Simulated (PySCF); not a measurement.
# PBE0/aug-cc-pVTZ run of Li2 (lithium dimer)

What is the vertical ionisation energy of Li2 (lithium dimer) at PBE0/aug-cc-pVTZ? 

Program for the calculation: PySCF 2.14.0.

3 further runs of the same task are left out: 3 set aside as unsound or not needed.

## (1) The system as given

Li2 has 2 atoms, charge 0, and is taken as a singlet. As SMILES, `[Li][Li]`. The bond length is the measured one.

Bond lengths: Li1–Li2 2.673 Å.

## (2) The energy at PBE0/aug-cc-pVTZ

Contents of input.py:

```python
from pyscf import gto, dft

mol = gto.Mole()
mol.atom = 'Li 0.000000 0.000000 0.000000; Li 0.000000 0.000000 2.672900'
mol.charge = 0
mol.basis = 'aug-cc-pvtz'
mol.verbose = 3
mol.max_memory = 1860
mol.build()

ks = dft.RKS(mol)
ks.xc = 'pbe0'
ks.grids.level = 5
ks.conv_tol = 1e-10
ks.kernel()
if not ks.converged:
    ks = ks.newton().run(ks.mo_coeff, ks.mo_occ)

etot = ks.e_tot
print('E = %.10f Eh' % etot)
```

Command:

```
$ OMP_NUM_THREADS=1 python input.py
```

The log of the run:

```text
converged SCF energy = -14.9640056236962
E = -14.9640056237 Eh
```

Wall time 4.5 s (1 thread of Arm Neoverse V1, shared host); peak memory 0.42 GiB.

## (3) The doublet cation

Contents of run.py:

```python
from pyscf import gto, dft

mol = gto.M(
    atom='Li 0.000000 0.000000 0.000000; Li 0.000000 0.000000 2.672900',
    spin=1,
    basis='aug-cc-pvtz',
    verbose=4,
    max_memory=1860,
    charge=1,
)

ks = dft.UKS(mol, xc='pbe0')
ks.conv_tol = 1e-10
ks.grids.level = 5
ks.kernel()
if not ks.converged:
    ks = ks.newton().run(ks.mo_coeff, ks.mo_occ)

etot = ks.e_tot
print('Final energy', etot)
```

Command:

```
$ OMP_NUM_THREADS=1 python run.py
```

The log of the run:

```text
PySCF version 2.14.0

[INPUT] num. atoms = 2
[INPUT] num. electrons = 5
[INPUT] charge = 1
[INPUT] spin (= nelec alpha-beta = 2S) = 1
[INPUT] symmetry False subgroup None
[INPUT] Mole.unit = angstrom
[INPUT] Symbol           X                Y                Z      unit          X                Y                Z       unit  Magmom
[INPUT]  1 Li     0.000000000000   0.000000000000   0.000000000000 AA    0.000000000000   0.000000000000   0.000000000000 Bohr   0.0
[INPUT]  2 Li     0.000000000000   0.000000000000   2.672900000000 AA    0.000000000000   0.000000000000   5.051048958350 Bohr   0.0

nuclear repulsion = 1.78180811039695
number of shells = 26
number of NR pGTOs = 118
number of NR cGTOs = 92
basis = aug-cc-pvtz
ecp = {}

******** <class 'pyscf.dft.uks.UKS'> ********
method = UKS
initial guess = minao
damping factor = 0
level_shift factor = 0
DIIS = <class 'pyscf.scf.diis.CDIIS'>
diis_start_cycle = 1
diis_space = 8
diis_damp = 0
SCF conv_tol = 1e-10
SCF conv_tol_grad = None
SCF max_cycles = 50
direct_scf = True
direct_scf_tol = 1e-13
number electrons alpha = 3  beta = 2
XC library pyscf.dft.libxc version 7.0.0
    S. Lehtola, C. Steigemann, M. J.T. Oliveira, and M. A.L. Marques.,  SoftwareX 7, 1–5 (2018)
XC functionals = pbe0
radial grids:
    Treutler-Ahlrichs [JCP 102, 346 (1995); DOI:10.1063/1.469408] (M4) radial grids

becke partition: Becke, JCP 88, 2547 (1988); DOI:10.1063/1.454033
pruning grids: <function nwchem_prune>
grids dens level: 5
symmetrized grids: False
atomic radii adjust function: <function treutler_atomic_radii_adjust>
small_rho_cutoff = 0
Set gradient conv threshold to 1e-05
tot grids = 83152
init E= -14.9322911328781
[... the frontier-level lines of each cycle are left out ...]


cycle= 1 E= -14.7585421841321  delta_E= 0.174  |g|= 0.0506  |ddm|= 0.901
cycle= 2 E= -14.7720677728434  delta_E= -0.0135  |g|= 0.0159  |ddm|= 0.207
cycle= 3 E= -14.7727817761952  delta_E= -0.000714  |g|= 0.00284  |ddm|= 0.0829
cycle= 4 E= -14.7728082063531  delta_E= -2.64e-05  |g|= 0.000358  |ddm|= 0.0132
cycle= 5 E= -14.772808568759  delta_E= -3.62e-07  |g|= 6.2e-05  |ddm|= 0.00148
cycle= 6 E= -14.7728085828661  delta_E= -1.41e-08  |g|= 2.51e-06  |ddm|= 0.000354
cycle= 7 E= -14.7728085828801  delta_E= -1.4e-11  |g|= 2.2e-07  |ddm|= 1.94e-05
Extra cycle  E= -14.7728085828801  delta_E= -3.55e-14  |g|= 4.21e-08  |ddm|= 9.13e-07
converged SCF energy = -14.7728085828801  <S^2> = 0.75000201  2S+1 = 2.000002
Final energy -14.772808582880103
```

Run time: 7.2 s. Hardware: 1 thread of Arm Neoverse V1, shared host; peak memory 0.43 GiB.

## (4) Summary of results

At PBE0/aug-cc-pVTZ:

| quantity | value |
| --- | --- |
| singlet Li2: total energy | -14.96401 Eh |
| singlet Li2: dipole moment | 0.00 D |
| singlet Li2: HOMO energy | -3.80 eV |
| singlet Li2: LUMO energy | -1.32 eV |
| singlet Li2: HOMO–LUMO gap | 2.47 eV |
| doublet cation: total energy | -14.77281 Eh |
| doublet cation: HOMO energy (highest over α and β) | -9.72 eV |
| doublet cation: LUMO energy (lowest over α and β) | -5.63 eV |
| doublet cation: ⟨S²⟩ | 0.750 |
| vertical ionisation energy (to the doublet cation) | 5.203 eV |

The vertical ionisation energy comes to 5.20 eV (502 kJ/mol). The negative HOMO energy of the first species, 3.80 eV, lies 1.41 eV below that difference.
